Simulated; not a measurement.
# SiH2 (triplet): one geometry, many settings at distance H1–H2 along a hydrogen transfer = 0.745 Å

Aim: run SiH2 (triplet) at one geometry under a spread of methods and options, and see what each costs and gives.

The runs use an electronic-structure code, Gaussian basis; the settings change from run to run.

14 further runs of the same task are left out: 2 that didn't finish, 12 set aside as unsound or not needed.

**1. The system**

The geometry derives from fragments relaxed apart (PBE0/def2-TZVP) and kept rigid, so it is no stationary point. A hydrogen atom is moved between rigid fragments.

3 atoms, charge 0, spin multiplicity 3.

Atoms are counted from 1 here; the program's logs count them from 0.

Bond lengths: H1–H2 0.745 Å.

**2. CASCI(2,3)/cc-pVDZ**

The input, in.yaml:

```yaml
crystal:
  periodic: [false, false, false]
  atoms:
    - {symbol: H, position_ang: [0.000000, 0.000000, -1.084000]}
    - {symbol: H, position_ang: [0.000000, 0.000000, -0.339000]}
    - {symbol: Si, position_ang: [0.000000, 0.000000, 1.423000]}
basis:
  gaussian: {orbitals: cc-pVDZ, point_charges: [{charge: 1.00, position_ang: [3.328, 0.457, 0.350]}]}
magnetization: {spin_polarized: false, initial_magnetization: 2}
correlation: {active_space: {window: {electrons: 2, orbitals: 3}, fixed_orbitals: true, states: [{multiplicity: 3, weights: [1, 1, 1]}]}}
accuracy: high
scf: {lower_state_search: light}
```

Command:

```sh
$ dft run in.yaml --threads 1 --pin off --events-out ev --progress --plain --max-ram 2393MiB
```

What it wrote:

```text
Functional definition: HF
  name "HF"
  cite "Fock, Z. Phys. 61, 126 (1930) doi:10.1007/BF01340294"
  parent pbe
  exchange = exact_x
  correlation = 0
503 factors; integrals over basis functions are off by at most 3.4e-9 eV
mean field evaluation 1: about -7889.8870 eV, gradient 7.7e0 eV
mean field evaluation 2: about -7889.8882 eV, gradient 7.7e0 eV
mean field evaluation 4: about -7890.3443 eV, gradient 4.0e-1 eV
mean field evaluation 8: about -7890.3495 eV, gradient 3.5e-3 eV
mean field evaluation 16: about -7890.3495 eV, gradient 1.3e-8 eV
mean field evaluation 32: about -7889.4586 eV, gradient 2.0e-3 eV
mean field -7890.34951788 eV, -289.9649965112 hartree, gradient 1.3e-8 eV, S^2 2.000000; 7 other end points of the search recorded, 0 dependent functions left out
reference -7890.34951788 eV, -289.9649965112 hartree; 9, 7 occupied and 19, 21 virtual orbitals, 503 factors
state -7890.34951788 eV, -289.9649965112 hartree
state -7889.09687363 eV, -289.9189626841 hartree
state -7888.61339040 eV, -289.9011950029 hartree
Total energy: -7889.35326064 eV, -289.9283847327 hartree
```

Wall time 0.3 s (1 thread of Arm Neoverse V1, shared host).

From the report: 9 determinants; active occupations (of the averaged states) 0.67, 0.67, 0.67.

**3. CISD/cc-pVDZ**

The input, in.yaml:

```yaml
crystal:
  periodic: [false, false, false]
  atoms:
    - {symbol: H, position_ang: [0.000000, 0.000000, -1.084000]}
    - {symbol: H, position_ang: [0.000000, 0.000000, -0.339000]}
    - {symbol: Si, position_ang: [0.000000, 0.000000, 1.423000]}
basis:
  gaussian: {orbitals: cc-pVDZ, fitting: {mean_field: def2-universal-jkfit}}
magnetization: {spin_polarized: false, initial_magnetization: 2}
correlation: {active_space: {ras: {orbitals: [2, 2, 19], electrons: 6, max_holes: 2, max_particles: 2}, fixed_orbitals: true}}
output: {forces: true}
```

Same command.

What it wrote (excerpt; [...] marks lines left out):

```text
Functional definition: HF
  name "HF"
  cite "Fock, Z. Phys. 61, 126 (1930) doi:10.1007/BF01340294"
  parent pbe
[...]
164 factors; integrals over basis functions are off by at most 2.5e-1 eV
[...]
mean field -7890.03455435 eV, -289.9534218148 hartree, gradient 1.8e-6 eV, S^2 2.000000; 7 other end points of the search recorded, 0 dependent functions left out
reference -7890.03455435 eV, -289.9534218148 hartree; 9, 7 occupied and 19, 21 virtual orbitals, 164 factors
state -7892.88624709 eV, -290.0582195902 hartree
[...]
Total energy: -7892.88624709 eV, -290.0582195902 hartree
Atom 0 at     0.000000     0.000000    -1.084000 Å, force     0.000000     0.000000    -0.860276 eV/Å
Atom 1 at     0.000000     0.000000    -0.339000 Å, force    -0.000000    -0.000000    -0.501733 eV/Å
Atom 2 at     0.000000     0.000000     1.423000 Å, force     0.000000    -0.000000     1.362010 eV/Å
Dipole moment:     0.000000     0.000000    -0.250271 e Å
```

Wall time 0.66 s (1 thread of Arm Neoverse V1, shared host).

From the report: 3,868 determinants.

**4. CASCI(2,8)/def2-SVP**

The input, in.yaml:

```yaml
crystal:
  periodic: [false, false, false]
  atoms:
    - {symbol: H, position_ang: [0.000000, 0.000000, -1.084000]}
    - {symbol: H, position_ang: [0.000000, 0.000000, -0.339000]}
    - {symbol: Si, position_ang: [0.000000, 0.000000, 1.423000]}
basis:
  gaussian: {orbitals: def2-SVP}
magnetization: {spin_polarized: false, initial_magnetization: 2}
correlation: {active_space: {window: {electrons: 2, orbitals: 8}, fixed_orbitals: true}}
accuracy: high
output: {forces: true}
```

Same command.

What it wrote (excerpt; [...] marks lines left out):

```text
Functional definition: HF
  name "HF"
  cite "Fock, Z. Phys. 61, 126 (1930) doi:10.1007/BF01340294"
  parent pbe
[...]
425 factors; integrals over basis functions are off by at most 3.8e-9 eV
[...]
mean field -7887.40996779 eV, -289.8569700377 hartree, gradient 2.4e-8 eV, S^2 2.000000; 7 other end points of the search recorded, 0 dependent functions left out
reference -7887.40996779 eV, -289.8569700377 hartree; 9, 7 occupied and 19, 21 virtual orbitals, 425 factors
state -7887.44304158 eV, -289.8581854770 hartree
[...]
Total energy: -7887.44304158 eV, -289.8581854770 hartree
Atom 0 at     0.000000     0.000000    -1.084000 Å, force     0.000000     0.000000    -0.266933 eV/Å
Atom 1 at     0.000000     0.000000    -0.339000 Å, force    -0.000000     0.000000    -1.371089 eV/Å
Atom 2 at     0.000000     0.000000     1.423000 Å, force    -0.000000    -0.000000     1.638022 eV/Å
Dipole moment:    -0.000000     0.000000    -0.275040 e Å
```

Run time: 0.3 s. Hardware: 1 thread of Arm Neoverse V1, shared host.

From the report: 8 determinants; active occupations 1.00, 1.00, 0.00, 0.00, 0.00, 0.00, 0.00, 0.00.

**5. NEVPT4(SD)(2,5)/cc-pVDZ**

The input, in.yaml:

```yaml
crystal:
  periodic: [false, false, false]
  atoms:
    - {symbol: H, position_ang: [0.000000, 0.000000, -1.084000]}
    - {symbol: H, position_ang: [0.000000, 0.000000, -0.339000]}
    - {symbol: Si, position_ang: [0.000000, 0.000000, 1.423000]}
basis:
  gaussian: {orbitals: cc-pVDZ, point_charges: [{charge: -0.50, position_ang: [3.006, -0.014, 0.366]}]}
magnetization: {spin_polarized: false, initial_magnetization: 2}
correlation: {method: fic_nevpt4_sd, electrons: outside_noble_gas, active_space: {window: {electrons: 2, orbitals: 5}, states: [{multiplicity: 3, weights: [1, 0.5]}]}}
```

The command is unchanged.

What it wrote (excerpt; [...] marks lines left out):

```text
Functional definition: HF
  name "HF"
  cite "Fock, Z. Phys. 61, 126 (1930) doi:10.1007/BF01340294"
  parent pbe
[...]
478 factors; integrals over basis functions are off by at most 1.6e-7 eV
[...]
mean field -7890.03754564 eV, -289.9535317426 hartree, gradient 5.8e-6 eV, S^2 2.000000; 10 other end points of the search recorded, 0 dependent functions left out
reference -7890.03754564 eV, -289.9535317426 hartree; 9, 7 occupied and 19, 21 virtual orbitals, 478 factors
state -7890.15248514 eV, -289.9577556915 hartree
state -7889.44169195 eV, -289.9316345235 hartree
state -7890.15248514 eV, -289.9577556915 hartree; corrected -7893.00780862 eV, -290.0626868939 hartree
state -7889.44169195 eV, -289.9316345235 hartree; corrected -7892.50064516 eV, -290.0440489804 hartree
Total energy: -7892.83875413 eV, -290.0564742561 hartree
```

Wall time 0.69 s (1 thread of Arm Neoverse V1, shared host).

From the report: 25 determinants; active occupations (of the averaged states) 1.00, 0.66, 0.33, 0.00, 0.00.

**6. CASSCF(4,4)/cc-pVDZ**

The input, in.yaml:

```yaml
crystal:
  periodic: [false, false, false]
  atoms:
    - {symbol: H, position_ang: [0.000000, 0.000000, -1.084000]}
    - {symbol: H, position_ang: [0.000000, 0.000000, -0.339000]}
    - {symbol: Si, position_ang: [0.000000, 0.000000, 1.423000]}
basis:
  gaussian: {orbitals: cc-pVDZ}
magnetization: {spin_polarized: false, initial_magnetization: 2}
correlation: {active_space: {window: {electrons: 4, orbitals: 4}, states: [{multiplicity: 3, weights: [1, 1]}, {multiplicity: 5, weights: [1]}], root: 0}}
output: {forces: true}
```

Launched as before.

What it wrote (excerpt; [...] marks lines left out):

```text
Functional definition: HF
  name "HF"
  cite "Fock, Z. Phys. 61, 126 (1930) doi:10.1007/BF01340294"
  parent pbe
[...]
478 factors; integrals over basis functions are off by at most 1.6e-7 eV
[...]
mean field -7890.03451136 eV, -289.9534202350 hartree, gradient 2.5e-6 eV, S^2 2.000000; 7 other end points of the search recorded, 0 dependent functions left out
reference -7890.03451136 eV, -289.9534202350 hartree; 9, 7 occupied and 19, 21 virtual orbitals, 478 factors
state -7890.25800198 eV, -289.9616333640 hartree
state -7889.44933393 eV, -289.9319153610 hartree
state -7887.13634275 eV, -289.8469145032 hartree
[...]
Total energy: -7890.25800198 eV, -289.9616333640 hartree
Atom 0 at     0.000000     0.000000    -1.084000 Å, force     0.000000    -0.000000    -0.192787 eV/Å
Atom 1 at     0.000000     0.000000    -0.339000 Å, force    -0.000000     0.000000    -1.548629 eV/Å
Atom 2 at     0.000000     0.000000     1.423000 Å, force     0.000000    -0.000000     1.741416 eV/Å
Dipole moment:     0.000000    -0.000000    -0.257826 e Å
```

Wall time 0.57 s (1 thread of Arm Neoverse V1, shared host).

From the report: 36 determinants; active occupations (of the averaged states) 1.64, 1.00, 0.68, 0.68.

**7. HF/6-31G***

The input, in.yaml:

```yaml
crystal:
  periodic: [false, false, false]
  atoms:
    - {symbol: H, position_ang: [0.000000, 0.000000, -1.084000]}
    - {symbol: H, position_ang: [0.000000, 0.000000, -0.339000]}
    - {symbol: Si, position_ang: [0.000000, 0.000000, 1.423000]}
basis:
  gaussian: {orbitals: "6-31G*"}
magnetization: {spin_polarized: false, initial_magnetization: 2}
hamiltonian: {xc: hf}
output: {orbitals: {seedname: orbitals}}
```

Same command.

What it wrote:

```text
Functional definition: HF
  name "HF"
  cite "Fock, Z. Phys. 61, 126 (1930) doi:10.1007/BF01340294"
  parent pbe
  exchange = exact_x
  correlation = 0
229 factors; integrals over basis functions are off by at most 9.8e-4 eV
mean field evaluation 1: about -7889.0558 eV, gradient 7.9e0 eV
mean field evaluation 2: about -7889.0552 eV, gradient 7.9e0 eV
mean field evaluation 4: about -7889.5195 eV, gradient 3.6e-1 eV
mean field evaluation 8: about -7889.5202 eV, gradient 1.2e-4 eV
mean field evaluation 16: about -7889.4012 eV, gradient 7.3e-1 eV
mean field evaluation 32: about -7888.7092 eV, gradient 5.6e-1 eV
mean field -7889.52021209 eV, -289.9345200853 hartree, gradient 2.2e-5 eV, S^2 2.000000; 3 other end points of the search recorded, 0 dependent functions left out
reference -7889.52021209 eV, -289.9345200853 hartree; 9, 7 occupied and 14, 16 virtual orbitals, 229 factors
Total energy: -7889.52021209 eV, -289.9345200853 hartree
```

It took 0.12 s on 1 thread of Arm Neoverse V1, shared host.

**8. CCSDT(Q)/B/def2-SVPD**

The input, in.yaml:

```yaml
crystal:
  periodic: [false, false, false]
  atoms:
    - {symbol: H, position_ang: [0.000000, 0.000000, -1.084000]}
    - {symbol: H, position_ang: [0.000000, 0.000000, -0.339000]}
    - {symbol: Si, position_ang: [0.000000, 0.000000, 1.423000]}
basis:
  gaussian: {orbitals: def2-SVPD}
magnetization: {spin_polarized: true, initial_magnetization: 2}
hamiltonian: {xc: {name: PBE0}}
correlation: {method: ccsdt_q_b, electrons: valence, diis_vectors: 1}
```

The command is unchanged.

What it wrote (excerpt; [...] marks lines left out):

```text
Functional definition: PBE0
  name "PBE0"
  cite "Adamo & Barone, J. Chem. Phys. 110, 6158 (1999) doi:10.1063/1.478522"
  cite "Perdew, Burke & Ernzerhof, Phys. Rev. Lett. 77, 3865 (1996) doi:10.1103/PhysRevLett.77.3865"
  parent pbe
[...]
567 factors; integrals over basis functions are off by at most 1.6e-7 eV
[...]
mean field -7899.78975494 eV, -290.3119188242 hartree, gradient 7.8e-6 eV, S^2 2.007582; 2 other end points of the search recorded, 0 dependent functions left out
5 core orbitals not correlated: weight in the atoms' cores, before any rotation towards them, 1.000 or more for the frozen orbitals, at most 0.000 for the correlated occupied ones
reference -7887.42808231 eV, -289.8576357341 hartree; 4, 2 occupied and 31, 33 virtual orbitals, 567 factors
second order -2.31404060 eV of doubles, -0.07604061 eV of singles
cycle   1  -2.86639358 eV  change   -4.8e-1 eV  update   6.3e-2
[...]
cycle  28  -3.15016841 eV  change   -1.3e-7 eV  update   5.9e-7
perturbative correction -0.00253904 eV, -0.0000933081 hartree
Total energy: -7890.58078976 eV, -289.9734955959 hartree
```

It took 8 s on 1 thread of Arm Neoverse V1, shared host.

From the report: ⟨S²⟩ of the determinant 2.008 (pure triplet: 2.00); correlation -3.1527 eV; T1 0.013; largest double amplitude 0.08. The orbitals are Kohn-Sham ones, so correlation energy and T1 don't compare with those on Hartree-Fock orbitals.

**9. CCSDT(Q) on UHF/cc-pVDZ**

in.yaml: that of step 8 with these lines changed.

```diff
@@ -7,5 +7,4 @@
 basis:
-  gaussian: {orbitals: def2-SVPD}
+  gaussian: {orbitals: cc-pVDZ}
 magnetization: {spin_polarized: true, initial_magnetization: 2}
-hamiltonian: {xc: {name: PBE0}}
-correlation: {method: ccsdt_q_b, electrons: valence, diis_vectors: 1}
+correlation: {method: ccsdt_q, electrons: all, diis_vectors: 4}
```

Same command.

What it wrote (excerpt; [...] marks lines left out):

```text
Functional definition: HF
  name "HF"
  cite "Fock, Z. Phys. 61, 126 (1930) doi:10.1007/BF01340294"
  parent pbe
[...]
478 factors; integrals over basis functions are off by at most 1.6e-7 eV
[...]
mean field -7890.15713221 eV, -289.9579264680 hartree, gradient 5.8e-6 eV, S^2 2.022205; 7 other end points of the search recorded, 0 dependent functions left out
determinant -7890.15713221 eV, -289.9579264680 hartree, with singles and doubles -7893.13279351 eV, -290.0672800040 hartree
determinant -7889.33151409 eV, -289.9275855618 hartree, with singles and doubles -7892.36500755 eV, -290.0390643903 hartree
reference -7890.15713221 eV, -289.9579264680 hartree; 9, 7 occupied and 19, 21 virtual orbitals, 478 factors
second order -2.26437175 eV of doubles, -0.00000000 eV of singles
cycle   1  -2.75489780 eV  change   -4.9e-1 eV  update   6.3e-2
[...]
cycle  15  -3.04256161 eV  change   -5.2e-7 eV  update   1.2e-6
perturbative correction -0.00181481 eV, -0.0000666932 hartree
Total energy: -7893.20150863 eV, -290.0698052379 hartree
```

It took 13 s on 1 thread of Arm Neoverse V1, shared host; peak memory 0.29 GiB.

From the report: ⟨S²⟩ of the determinant 2.022 (pure triplet: 2.00); correlation -3.0444 eV; T1 0.010; largest double amplitude 0.10.

**10. The runs in one table**

```
                                                                  level         correlated  functions  energy (eV)    time
     CASCI(2,3)/cc-pVDZ (mean of several states, beside a point charge)                            28   -7889.3533   0.3 s
                                                           CISD/cc-pVDZ            valence         28   -7892.8862  0.66 s
                                                    CASCI(2,8)/def2-SVP                            28   -7887.4430   0.3 s
NEVPT4(SD)(2,5)/cc-pVDZ (mean of several states, beside a point charge)  outside noble gas         28   -7892.8388  0.69 s
                        CASSCF(4,4)/cc-pVDZ (lowest root of an average)                            28   -7890.2580  0.57 s
                                                              HF/6-31G*                            23   -7889.5202  0.12 s
                                CCSDT(Q)/B/def2-SVPD (on PBE0 orbitals)            valence         40   -7890.5808     8 s
                                                CCSDT(Q) on UHF/cc-pVDZ                all         28   -7893.2015    13 s
```

**11. What came out**

```
quantity                          value
    runs                              8
quickest              HF/6-31G*, 0.12 s
 slowest  CCSDT(Q) on UHF/cc-pVDZ, 13 s
```

Total energies in different bases, with other cores or another treatment of relativity can't be set against each other. CCSDT(Q) on UHF/cc-pVDZ took 104 times as long as HF/6-31G*; the jobs differ in more than the method.
